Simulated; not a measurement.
A calculation on 2H MoSe₂ returned lattice constant a 3.321 Å, lattice parameter c 15.036 Å, equilibrium volume per atom 24.18 Å³/atom (from an equation-of-state fit; the relaxed cell with these a and c has 23.93 Å³/atom).

For reference: lattice constant a 3.289 Å (measured, 300 K, no zero-point or thermal correction; as tabulated in arXiv:1605.07067); lattice parameter c 12.927 Å (measured, 300 K, not corrected to a static lattice; as tabulated in arXiv:1605.07067).

Q: Which level of theory produced these numbers?
A) PBEsol
B) PBE0-D4
C) PBE-D4
D) PBE

A: D, PBE

The others give: PBE0-D4 3.246 Å, 12.760 Å, 19.40 Å³/atom; PBEsol 3.269 Å, 13.121 Å, 20.25 Å³/atom; PBE-D4 3.281 Å, 12.801 Å, 19.89 Å³/atom.

Unless a cell is named, each level is at its own relaxed cell (PBE 23.93, PBE-D4 19.89, PBE0-D4 19.40, PBEsol 20.24 Å³/atom).

The crystal itself was run without spin with PBEsol, PBE-D4, PBE; a magnetic state was not tried in these runs.

Caveats: for a layered or molecular solid the relaxed cell lies over 5 % above the published volume, where the minimum can be shallow (PBE); the cell comes from a level without a dispersion term, which matters for the spacing of layers, chains or molecules (PBEsol, PBE). The program's density-functional and Hartree–Fock values are scalar-relativistic unless marked +SOC, with PAW data made under PBE.
